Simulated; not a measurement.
# CH6Si (singlet): wB97M-V, B2PLYP, RKS PBE0 over a scan of the distance C1–H5 along a hydrogen transfer, cc-pVDZ

Aim: run CH6Si (singlet) with these functionals over a scan of the distance C1–H5 along a hydrogen transfer, and hold them against the top wave-function level at the same points.

Computed with an electronic-structure code, Gaussian basis. Level: cc-pVDZ, all electrons in the functionals, frozen cores in the correlation of double hybrids and RPA.

To be run: wB97M-V, B2PLYP, RKS PBE0, at 1.013 Å; 1.090 Å; 1.186 Å; 1.281 Å; 1.377 Å; 1.473 Å; 1.569 Å; 1.665 Å; 1.761 Å.

8 further runs of the same task are left out: 6 that didn't finish, 2 set aside as unsound or not needed.

## (1) What is computed

The geometry derives from fragments relaxed apart (PBE0/def2-TZVP) and kept rigid, so it is no stationary point. A hydrogen atom is moved between rigid fragments.

8 atoms, charge 0, spin multiplicity 1.

Atoms are counted from 1 here; the program's logs count them from 0.

Bond lengths: C1–H2 1.090 Å, C1–H3 1.090 Å, C1–H4 1.090 Å, C1–H5 1.090 Å, Si6–H7 1.526 Å, Si6–H8 1.526 Å. Angles: H2–C1–H3 109.5°, H2–C1–H4 109.5°, H2–C1–H5 109.5°, H3–C1–H4 109.5°, H3–C1–H5 109.5°, H4–C1–H5 109.5°, H7–Si6–H8 91.2°.

No dispersion term is added; wB97M-V holds VV10 nonlocal correlation.

The geometry shown and the zero of energy belong to the point 1.090 Å. The yardstick, UCCSD(T), and other wave-function levels (R restricted, U unrestricted, valence and pair active spaces) come from earlier runs.

## (2) wB97M-V, 1.013 Å

The input, in.yaml:

```yaml
crystal:
  periodic: [false, false, false]
  atoms:
    - {symbol: C, position_ang: [-2.113205, 0.038195, -0.000001]}
    - {symbol: H, position_ang: [-2.476410, 1.065495, -0.000001]}
    - {symbol: H, position_ang: [-2.476411, -0.475456, 0.889668]}
    - {symbol: H, position_ang: [-2.476410, -0.475456, -0.889669]}
    - {symbol: H, position_ang: [-1.100205, 0.038195, 0.000000]}
    - {symbol: Si, position_ang: [1.087795, 0.038195, 0.000000]}
    - {symbol: H, position_ang: [1.699975, -0.836090, 1.090013]}
    - {symbol: H, position_ang: [1.699976, -0.836089, -1.090012]}
basis:
  gaussian: {orbitals: cc-pVDZ}
magnetization: {spin_polarized: true, initial_magnetization: 0}
hamiltonian: {xc: {name: wB97M-V}}
output: {orbitals: {seedname: orbitals}}
```

Launch:

```sh
> dft run in.yaml --threads 1 --pin off --events-out ev --progress --plain --max-ram 2393MiB
```

Output (excerpt; [...] marks lines left out):

```text
Functional definition: wB97M-V
  name "wB97M-V"
  cite "Mardirossian & Head-Gordon, J. Chem. Phys. 144, 214110 (2016) doi:10.1063/1.4952647"
  cite "Becke, J. Chem. Phys. 107, 8554 (1997) doi:10.1063/1.475007"
  cite "Vydrov & Van Voorhis, J. Chem. Phys. 133, 244103 (2010) doi:10.1063/1.3521275"
  # Of w^i u^j: cxij and so on, Table III.
[...]
  gx(w, u) = 1 - cx + cx01*u + cx10*w
  gss(w, u) = css00 + css04*u^4 + css10*w + css20*w^2 + css43*w^4*u^3
  gos(w, u) = cos00 + cos10*w + (cos20 + cos21*u)*w^2 + (cos60 + cos61*u)*w^6
[...]
      + integral(e_c_pw_mod_opposite_spin*gos(b97_w_opposite, b97_u_opposite)) + vv10(b, c)
572 factors; integrals over basis functions are off by at most 1.2e-3 eV
222 factors; integrals over basis functions are off by at most 1.0e-5 eV
[...]
mean field -9007.94510920 eV, -331.0358769585 hartree, gradient 1.6e-5 eV, S^2 0.000000; 1 other end points of the search recorded, 0 dependent functions left out
reference -9007.94514904 eV, -331.0358784227 hartree; 13, 13 occupied and 49, 49 virtual orbitals, 572 factors
Total energy: -9007.94514904 eV, -331.0358784227 hartree
```

Run time: 11 s. Hardware: 1 thread of Arm Neoverse V2, shared host; peak memory 0.25 GiB.

From the report: ⟨S²⟩ of the determinant 0.000 (pure singlet: 0.00).

## (3) wB97M-V, 1.090 Å

The input, in.yaml:

```yaml
crystal:
  periodic: [false, false, false]
  atoms:
    - {symbol: C, position_ang: [-2.114878, 0.038195, -0.000001]}
    - {symbol: H, position_ang: [-2.478084, 1.065495, -0.000001]}
    - {symbol: H, position_ang: [-2.478084, -0.475456, 0.889668]}
    - {symbol: H, position_ang: [-2.478084, -0.475456, -0.889669]}
    - {symbol: H, position_ang: [-1.025261, 0.038195, 0.000000]}
    - {symbol: Si, position_ang: [1.086122, 0.038195, 0.000000]}
    - {symbol: H, position_ang: [1.698302, -0.836090, 1.090013]}
    - {symbol: H, position_ang: [1.698302, -0.836089, -1.090012]}
basis:
  gaussian: {orbitals: cc-pVDZ}
magnetization: {spin_polarized: true, initial_magnetization: 0}
hamiltonian: {xc: {name: wB97M-V}}
output: {forces: true, orbitals: {seedname: orbitals}}
```

Launched as before.

Output (excerpt; [...] marks lines left out):

```text
Functional definition: wB97M-V
  name "wB97M-V"
  cite "Mardirossian & Head-Gordon, J. Chem. Phys. 144, 214110 (2016) doi:10.1063/1.4952647"
  cite "Becke, J. Chem. Phys. 107, 8554 (1997) doi:10.1063/1.475007"
  cite "Vydrov & Van Voorhis, J. Chem. Phys. 133, 244103 (2010) doi:10.1063/1.3521275"
  # Of w^i u^j: cxij and so on, Table III.
[...]
  gx(w, u) = 1 - cx + cx01*u + cx10*w
[...]
Atom 4 at    -1.025261     0.038195     0.000000 Å, force     0.089761     0.117347    -0.000000 eV/Å
Atom 5 at     1.086122     0.038195     0.000000 Å, force     1.023531     0.640798    -0.000000 eV/Å
Atom 6 at     1.698302    -0.836090     1.090013 Å, force    -0.148703    -0.227720     0.117121 eV/Å
Atom 7 at     1.698302    -0.836089    -1.090012 Å, force    -0.148703    -0.227720    -0.117121 eV/Å
Dipole moment:    -0.150316    -0.026829    -0.000000 e Å
```

Wall time 13 s (1 thread of Arm Neoverse V2, shared host).

From the report: ⟨S²⟩ of the determinant 0.000 (pure singlet: 0.00).

## (4) wB97M-V, 1.186 Å

The input, in.yaml:

```yaml
crystal:
  periodic: [false, false, false]
  atoms:
    - {symbol: C, position_ang: [-2.116983, 0.038195, -0.000001]}
    - {symbol: H, position_ang: [-2.480189, 1.065495, -0.000001]}
    - {symbol: H, position_ang: [-2.480189, -0.475456, 0.889668]}
    - {symbol: H, position_ang: [-2.480189, -0.475456, -0.889669]}
    - {symbol: H, position_ang: [-0.930983, 0.038195, 0.000000]}
    - {symbol: Si, position_ang: [1.084017, 0.038195, 0.000000]}
    - {symbol: H, position_ang: [1.696197, -0.836090, 1.090013]}
    - {symbol: H, position_ang: [1.696197, -0.836089, -1.090012]}
basis:
  gaussian: {orbitals: cc-pVDZ}
magnetization: {spin_polarized: true, initial_magnetization: 0}
hamiltonian: {xc: {name: wB97M-V}}
output: {forces: true, orbitals: {seedname: orbitals}}
```

Same command.

Output (excerpt; [...] marks lines left out):

```text
Functional definition: wB97M-V
  name "wB97M-V"
  cite "Mardirossian & Head-Gordon, J. Chem. Phys. 144, 214110 (2016) doi:10.1063/1.4952647"
  cite "Becke, J. Chem. Phys. 107, 8554 (1997) doi:10.1063/1.475007"
  cite "Vydrov & Van Voorhis, J. Chem. Phys. 133, 244103 (2010) doi:10.1063/1.3521275"
  # Of w^i u^j: cxij and so on, Table III.
[...]
  gx(w, u) = 1 - cx + cx01*u + cx10*w
[...]
Atom 4 at    -0.930983     0.038195     0.000000 Å, force    -2.402726     0.131598    -0.000000 eV/Å
Atom 5 at     1.084017     0.038195     0.000000 Å, force     1.168642     0.683732    -0.000000 eV/Å
Atom 6 at     1.696197    -0.836090     1.090013 Å, force    -0.195577    -0.235253     0.123152 eV/Å
Atom 7 at     1.696197    -0.836089    -1.090012 Å, force    -0.195577    -0.235253    -0.123152 eV/Å
Dipole moment:    -0.189737    -0.027657    -0.000000 e Å
```

It took 12 s on 1 thread of Arm Neoverse V2, shared host; peak memory 0.25 GiB.

From the report: ⟨S²⟩ of the determinant 0.000 (pure singlet: 0.00).

From 1.090 Å: +0.124 eV.

## (5) wB97M-V, 1.281 Å

The input, in.yaml:

```yaml
crystal:
  periodic: [false, false, false]
  atoms:
    - {symbol: C, position_ang: [-2.119059, 0.038195, -0.000001]}
    - {symbol: H, position_ang: [-2.482264, 1.065495, -0.000001]}
    - {symbol: H, position_ang: [-2.482265, -0.475456, 0.889668]}
    - {symbol: H, position_ang: [-2.482264, -0.475456, -0.889669]}
    - {symbol: H, position_ang: [-0.838059, 0.038195, 0.000000]}
    - {symbol: Si, position_ang: [1.081941, 0.038195, 0.000000]}
    - {symbol: H, position_ang: [1.694121, -0.836090, 1.090013]}
    - {symbol: H, position_ang: [1.694122, -0.836089, -1.090012]}
basis:
  gaussian: {orbitals: cc-pVDZ}
magnetization: {spin_polarized: true, initial_magnetization: 0}
hamiltonian: {xc: {name: wB97M-V}}
output: {forces: true, orbitals: {seedname: orbitals}}
```

The command is unchanged.

Output (excerpt; [...] marks lines left out):

```text
Functional definition: wB97M-V
  name "wB97M-V"
  cite "Mardirossian & Head-Gordon, J. Chem. Phys. 144, 214110 (2016) doi:10.1063/1.4952647"
  cite "Becke, J. Chem. Phys. 107, 8554 (1997) doi:10.1063/1.475007"
  cite "Vydrov & Van Voorhis, J. Chem. Phys. 133, 244103 (2010) doi:10.1063/1.3521275"
  # Of w^i u^j: cxij and so on, Table III.
[...]
  gx(w, u) = 1 - cx + cx01*u + cx10*w
[...]
Atom 4 at    -0.838059     0.038195     0.000000 Å, force    -3.653216     0.162215     0.000000 eV/Å
Atom 5 at     1.081941     0.038195     0.000000 Å, force     1.306425     0.688085    -0.000000 eV/Å
Atom 6 at     1.694121    -0.836090     1.090013 Å, force    -0.243043    -0.229423     0.128862 eV/Å
Atom 7 at     1.694122    -0.836089    -1.090012 Å, force    -0.243043    -0.229423    -0.128862 eV/Å
Dipole moment:    -0.228397    -0.026152    -0.000000 e Å
```

It took 12 s on 1 thread of Arm Neoverse V2, shared host; peak memory 0.25 GiB.

From the report: ⟨S²⟩ of the determinant 0.000 (pure singlet: 0.00).

From 1.090 Å: +0.419 eV.

## (6) wB97M-V, 1.377 Å

The input, in.yaml:

```yaml
crystal:
  periodic: [false, false, false]
  atoms:
    - {symbol: C, position_ang: [-2.121156, 0.038195, -0.000001]}
    - {symbol: H, position_ang: [-2.484361, 1.065495, -0.000001]}
    - {symbol: H, position_ang: [-2.484362, -0.475456, 0.889668]}
    - {symbol: H, position_ang: [-2.484361, -0.475456, -0.889669]}
    - {symbol: H, position_ang: [-0.744156, 0.038195, 0.000000]}
    - {symbol: Si, position_ang: [1.079844, 0.038195, 0.000000]}
    - {symbol: H, position_ang: [1.692024, -0.836090, 1.090013]}
    - {symbol: H, position_ang: [1.692025, -0.836089, -1.090012]}
basis:
  gaussian: {orbitals: cc-pVDZ}
magnetization: {spin_polarized: true, initial_magnetization: 0}
hamiltonian: {xc: {name: wB97M-V}}
output: {forces: true, orbitals: {seedname: orbitals}}
```

Launched as before.

Output (excerpt; [...] marks lines left out):

```text
Functional definition: wB97M-V
  name "wB97M-V"
  cite "Mardirossian & Head-Gordon, J. Chem. Phys. 144, 214110 (2016) doi:10.1063/1.4952647"
  cite "Becke, J. Chem. Phys. 107, 8554 (1997) doi:10.1063/1.475007"
  cite "Vydrov & Van Voorhis, J. Chem. Phys. 133, 244103 (2010) doi:10.1063/1.3521275"
  # Of w^i u^j: cxij and so on, Table III.
[...]
  gx(w, u) = 1 - cx + cx01*u + cx10*w
[...]
Atom 4 at    -0.744156     0.038195     0.000000 Å, force    -4.179301     0.218829     0.000000 eV/Å
Atom 5 at     1.079844     0.038195     0.000000 Å, force     1.454038     0.633460    -0.000000 eV/Å
Atom 6 at     1.692024    -0.836090     1.090013 Å, force    -0.288042    -0.204736     0.134011 eV/Å
Atom 7 at     1.692025    -0.836089    -1.090012 Å, force    -0.288042    -0.204736    -0.134011 eV/Å
Dipole moment:    -0.262374    -0.021047    -0.000000 e Å
```

It took 13 s on 1 thread of Arm Neoverse V2, shared host; peak memory 0.25 GiB.

From the report: ⟨S²⟩ of the determinant 0.000 (pure singlet: 0.00).

From 1.090 Å: +0.799 eV.

## (7) wB97M-V, 1.473 Å

The input, in.yaml:

```yaml
crystal:
  periodic: [false, false, false]
  atoms:
    - {symbol: C, position_ang: [-2.123253, 0.038195, -0.000001]}
    - {symbol: H, position_ang: [-2.486458, 1.065495, -0.000001]}
    - {symbol: H, position_ang: [-2.486459, -0.475456, 0.889668]}
    - {symbol: H, position_ang: [-2.486458, -0.475456, -0.889669]}
    - {symbol: H, position_ang: [-0.650253, 0.038195, 0.000000]}
    - {symbol: Si, position_ang: [1.077747, 0.038195, 0.000000]}
    - {symbol: H, position_ang: [1.689927, -0.836090, 1.090013]}
    - {symbol: H, position_ang: [1.689928, -0.836089, -1.090012]}
basis:
  gaussian: {orbitals: cc-pVDZ}
magnetization: {spin_polarized: true, initial_magnetization: 0}
hamiltonian: {xc: {name: wB97M-V}}
output: {forces: true, orbitals: {seedname: orbitals}}
```

The command is unchanged.

Output (excerpt; [...] marks lines left out):

```text
Functional definition: wB97M-V
  name "wB97M-V"
  cite "Mardirossian & Head-Gordon, J. Chem. Phys. 144, 214110 (2016) doi:10.1063/1.4952647"
  cite "Becke, J. Chem. Phys. 107, 8554 (1997) doi:10.1063/1.475007"
  cite "Vydrov & Van Voorhis, J. Chem. Phys. 133, 244103 (2010) doi:10.1063/1.3521275"
  # Of w^i u^j: cxij and so on, Table III.
[...]
  gx(w, u) = 1 - cx + cx01*u + cx10*w
[...]
Atom 4 at    -0.650253     0.038195     0.000000 Å, force    -4.301795     0.309470     0.000000 eV/Å
Atom 5 at     1.077747     0.038195     0.000000 Å, force     1.653133     0.501201     0.000000 eV/Å
Atom 6 at     1.689927    -0.836090     1.090013 Å, force    -0.325619    -0.157141     0.138616 eV/Å
Atom 7 at     1.689928    -0.836089    -1.090012 Å, force    -0.325619    -0.157141    -0.138616 eV/Å
Dipole moment:    -0.286325    -0.011220    -0.000000 e Å
```

It took 18 s on 1 thread of Arm Neoverse V2, shared host; peak memory 0.25 GiB.

From the report: ⟨S²⟩ of the determinant 0.000 (pure singlet: 0.00).

From 1.090 Å: +1.208 eV.

## (8) wB97M-V, 1.569 Å

The input, in.yaml:

```yaml
crystal:
  periodic: [false, false, false]
  atoms:
    - {symbol: C, position_ang: [-2.125350, 0.038195, -0.000001]}
    - {symbol: H, position_ang: [-2.488555, 1.065495, -0.000001]}
    - {symbol: H, position_ang: [-2.488556, -0.475456, 0.889668]}
    - {symbol: H, position_ang: [-2.488555, -0.475456, -0.889669]}
    - {symbol: H, position_ang: [-0.556350, 0.038195, 0.000000]}
    - {symbol: Si, position_ang: [1.075650, 0.038195, 0.000000]}
    - {symbol: H, position_ang: [1.687830, -0.836090, 1.090013]}
    - {symbol: H, position_ang: [1.687831, -0.836089, -1.090012]}
basis:
  gaussian: {orbitals: cc-pVDZ}
magnetization: {spin_polarized: true, initial_magnetization: 0}
hamiltonian: {xc: {name: wB97M-V}}
output: {orbitals: {seedname: orbitals}}
```

Launched as before.

Output (excerpt; [...] marks lines left out):

```text
Functional definition: wB97M-V
  name "wB97M-V"
  cite "Mardirossian & Head-Gordon, J. Chem. Phys. 144, 214110 (2016) doi:10.1063/1.4952647"
  cite "Becke, J. Chem. Phys. 107, 8554 (1997) doi:10.1063/1.475007"
  cite "Vydrov & Van Voorhis, J. Chem. Phys. 133, 244103 (2010) doi:10.1063/1.3521275"
  # Of w^i u^j: cxij and so on, Table III.
[...]
  gx(w, u) = 1 - cx + cx01*u + cx10*w
[...]
575 factors; integrals over basis functions are off by at most 1.3e-3 eV
222 factors; integrals over basis functions are off by at most 9.9e-6 eV
[...]
mean field -9006.47436750 eV, -330.9818281980 hartree, gradient 2.7e-5 eV, S^2 0.291878; 3 other end points of the search recorded, 0 dependent functions left out
reference -9006.47440693 eV, -330.9818296471 hartree; 13, 13 occupied and 49, 49 virtual orbitals, 575 factors
Total energy: -9006.47440693 eV, -330.9818296471 hartree
```

Run time: 21 s. Hardware: 1 thread of Arm Neoverse V2, shared host; peak memory 0.25 GiB.

From the report: ⟨S²⟩ of the determinant 0.292 (pure singlet: 0.00).

From 1.090 Å: +1.596 eV.

## (9) wB97M-V, 1.665 Å

The input, in.yaml:

```yaml
crystal:
  periodic: [false, false, false]
  atoms:
    - {symbol: C, position_ang: [-2.127446, 0.038195, -0.000001]}
    - {symbol: H, position_ang: [-2.490652, 1.065495, -0.000001]}
    - {symbol: H, position_ang: [-2.490652, -0.475456, 0.889668]}
    - {symbol: H, position_ang: [-2.490652, -0.475456, -0.889669]}
    - {symbol: H, position_ang: [-0.462446, 0.038195, 0.000000]}
    - {symbol: Si, position_ang: [1.073554, 0.038195, 0.000000]}
    - {symbol: H, position_ang: [1.685734, -0.836090, 1.090013]}
    - {symbol: H, position_ang: [1.685734, -0.836089, -1.090012]}
basis:
  gaussian: {orbitals: cc-pVDZ}
magnetization: {spin_polarized: true, initial_magnetization: 0}
hamiltonian: {xc: {name: wB97M-V}}
output: {orbitals: {seedname: orbitals}}
```

The command is unchanged.

Output (excerpt; [...] marks lines left out):

```text
Functional definition: wB97M-V
  name "wB97M-V"
  cite "Mardirossian & Head-Gordon, J. Chem. Phys. 144, 214110 (2016) doi:10.1063/1.4952647"
  cite "Becke, J. Chem. Phys. 107, 8554 (1997) doi:10.1063/1.475007"
  cite "Vydrov & Van Voorhis, J. Chem. Phys. 133, 244103 (2010) doi:10.1063/1.3521275"
  # Of w^i u^j: cxij and so on, Table III.
[...]
  gx(w, u) = 1 - cx + cx01*u + cx10*w
[...]
577 factors; integrals over basis functions are off by at most 1.2e-3 eV
222 factors; integrals over basis functions are off by at most 1.0e-5 eV
[...]
mean field -9006.20571453 eV, -330.9719553834 hartree, gradient 2.5e-5 eV, S^2 0.616729; 5 other end points of the search recorded, 0 dependent functions left out
reference -9006.20575383 eV, -330.9719568278 hartree; 13, 13 occupied and 49, 49 virtual orbitals, 577 factors
Total energy: -9006.20575383 eV, -330.9719568278 hartree
```

Run time: 29 s. Hardware: 1 thread of Arm Neoverse V2, shared host; peak memory 0.26 GiB.

From the report: ⟨S²⟩ of the determinant 0.617 (pure singlet: 0.00). The determinant is far from a pure spin state, so its energy mixes those of several spin states (harmless only where they are near-degenerate, as at dissociation).

From 1.090 Å: +1.865 eV.

## (10) wB97M-V, 1.761 Å

The input, in.yaml:

```yaml
crystal:
  periodic: [false, false, false]
  atoms:
    - {symbol: C, position_ang: [-2.129543, 0.038195, -0.000001]}
    - {symbol: H, position_ang: [-2.492749, 1.065495, -0.000001]}
    - {symbol: H, position_ang: [-2.492749, -0.475456, 0.889668]}
    - {symbol: H, position_ang: [-2.492749, -0.475456, -0.889669]}
    - {symbol: H, position_ang: [-0.368543, 0.038195, 0.000000]}
    - {symbol: Si, position_ang: [1.071457, 0.038195, 0.000000]}
    - {symbol: H, position_ang: [1.683637, -0.836090, 1.090013]}
    - {symbol: H, position_ang: [1.683637, -0.836089, -1.090012]}
basis:
  gaussian: {orbitals: cc-pVDZ}
magnetization: {spin_polarized: true, initial_magnetization: 0}
hamiltonian: {xc: {name: wB97M-V}}
output: {forces: true, orbitals: {seedname: orbitals}}
```

Launched as before.

Output:

```text
Functional definition: wB97M-V
  name "wB97M-V"
  cite "Mardirossian & Head-Gordon, J. Chem. Phys. 144, 214110 (2016) doi:10.1063/1.4952647"
  cite "Becke, J. Chem. Phys. 107, 8554 (1997) doi:10.1063/1.475007"
  cite "Vydrov & Van Voorhis, J. Chem. Phys. 133, 244103 (2010) doi:10.1063/1.3521275"
  # Of w^i u^j: cxij and so on, Table III.
  parameter omega = 0.3/bohr
  parameter cx = 0.15
  parameter cx01 = 1.007
  parameter cx10 = 0.259
  parameter css00 = 0.443
  parameter css04 = -1.437
  parameter css10 = -4.535
  parameter css20 = -3.390
  parameter css43 = 4.278
  parameter cos00 = 1.000
  parameter cos10 = 1.358
  parameter cos20 = 2.924
  parameter cos21 = -8.812
  parameter cos60 = -1.390
  parameter cos61 = 9.142
  parameter b = 6.0
  parameter c = 0.01
  gx(w, u) = 1 - cx + cx01*u + cx10*w
  gss(w, u) = css00 + css04*u^4 + css10*w + css20*w^2 + css43*w^4*u^3
  gos(w, u) = cos00 + cos10*w + (cos20 + cos21*u)*w^2 + (cos60 + cos61*u)*w^6
  exchange = spin_sum(e_x_unif_sr(omega)*gx(b97_w, b97_u_x)) + cx*exact_x_sr(omega) + exact_x_lr(omega)
  correlation = spin_sum(e_c_pw_mod_same_spin*gss(b97_w, b97_u_same))
      + integral(e_c_pw_mod_opposite_spin*gos(b97_w_opposite, b97_u_opposite)) + vv10(b, c)
574 factors; integrals over basis functions are off by at most 1.3e-3 eV
222 factors; integrals over basis functions are off by at most 9.8e-6 eV
mean field evaluation 1: about -9000.3353 eV, gradient 2.7e1 eV
mean field evaluation 2: about -8995.4690 eV, gradient 3.7e1 eV
mean field evaluation 4: about -9005.4597 eV, gradient 1.7e0 eV
mean field evaluation 8: about -9005.5621 eV, gradient 1.8e-1 eV
mean field evaluation 16: about -9005.5628 eV, gradient 1.0e-4 eV
mean field evaluation 32: about -9005.9726 eV, gradient 4.7e-1 eV
mean field -9005.97784154 eV, -330.9635812057 hartree, gradient 2.3e-5 eV, S^2 0.784729; 3 other end points of the search recorded, 0 dependent functions left out
the calculation of the forces begins
reference -9005.97788078 eV, -330.9635826476 hartree; 13, 13 occupied and 49, 49 virtual orbitals, 574 factors
Total energy: -9005.97788078 eV, -330.9635826476 hartree
Atom 0 at    -2.129543     0.038195    -0.000001 Å, force    -1.130445    -0.290377    -0.000000 eV/Å
Atom 1 at    -2.492749     1.065495    -0.000001 Å, force     0.559187     0.533761     0.000000 eV/Å
Atom 2 at    -2.492749    -0.475456     0.889668 Å, force     0.429543    -0.250451     0.413804 eV/Å
Atom 3 at    -2.492749    -0.475456    -0.889669 Å, force     0.429543    -0.250451    -0.413804 eV/Å
Atom 4 at    -0.368543     0.038195     0.000000 Å, force    -2.612235     0.368563     0.000000 eV/Å
Atom 5 at     1.071457     0.038195     0.000000 Å, force     3.105752    -0.984407    -0.000000 eV/Å
Atom 6 at     1.683637    -0.836090     1.090013 Å, force    -0.390672     0.436681     0.226095 eV/Å
Atom 7 at     1.683637    -0.836089    -1.090012 Å, force    -0.390672     0.436681    -0.226095 eV/Å
Dipole moment:    -0.230666     0.089700    -0.000000 e Å
```

It took 27 s on 1 thread of Arm Neoverse V2, shared host; peak memory 0.26 GiB.

From the report: ⟨S²⟩ of the determinant 0.785 (pure singlet: 0.00). The determinant is far from a pure spin state, so its energy mixes those of several spin states (harmless only where they are near-degenerate, as at dissociation).

From 1.090 Å: +2.093 eV.

(Continued in part 2 of 3.)
